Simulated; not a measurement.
With the unnamed program at the r²SCAN+D4 level (PAW), Eu in the bcc (W type) structure (Im-3m) relaxes to a = 4.428 Å.

Electronic character: metallic (no gap). The magnetic state found is ferromagnetic. The net moment is 7.86 μB per atom.

The bulk modulus is 146 kbar. The relaxed-ion elastic constants in GPa are C11 = 17.7, C12 = 12.9, C44 = 12.9. The elastic constants imply a Debye temperature near 101 K.

Measured, for comparison: B₀ (GPa) 10.9 [room temperature; as given in arXiv:1012.3782] against 14.6. The calculation is for a static lattice.

Symmetry was held in the r²SCAN+D4 relaxation. Magnetic state: ferromagnetic, chosen from 3 collinear starts compared on coarse meshes (ties went to the first, and starts can fall back to one state), not a proven ground state. Textbook magnetic order: helical. Caveat: open 4f shells can settle in a state that is not the lowest. Other orbital occupations within this spin state were not tried. No Hubbard U is applied. The pairwise dispersion correction was not fitted to metals. As this level gives no gap, shear constants depend on the k-mesh and smearing (Fermi–Dirac, 0.1 eV here). Scalar-relativistic: spin–orbit coupling is off unless named, which matters more the heavier the elements.

Potentials: the earlier of the program's two PAW sets. The files were generated under PBE; for other functionals the program regenerates the frozen cores, and for LDA and PBEsol the local potential too.
